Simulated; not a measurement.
**Question.** Ge (diamond, Fd-3m) is relaxed with r²SCAN+D4 (plane waves, PAW). What lattice parameters of the conventional cell result?

**Answer.** a = 5.654 Å.

**Question.** Is it a metal or does it have a gap at this level?

**Answer.** A gap of 0.46 eV, direct.

Measured, for comparison: gap (eV) 0.79 [static lattice; as given in Anna Miglio, Véronique Brousseau-Couture, Emile Godbout et al., npj Computational Materials (2020), arXiv:2011.12765] against 0.46 (no spin–orbit coupling); a (Å) 5.644 [static lattice; 0 K; as given in Daniel Mejia-Rodriguez, S. B. Trickey, Physical review. B. (2018), arXiv:1807.09216] against 5.654. The calculation is for a static lattice.

The cell was relaxed with r²SCAN+D4 under the symmetry of its start. Spin–orbit coupling is left out wherever it is not named.

Potentials: the earlier of the program's two PAW sets. The files were generated under PBE; for other functionals the program regenerates the frozen cores, and for LDA and PBEsol the local potential too.
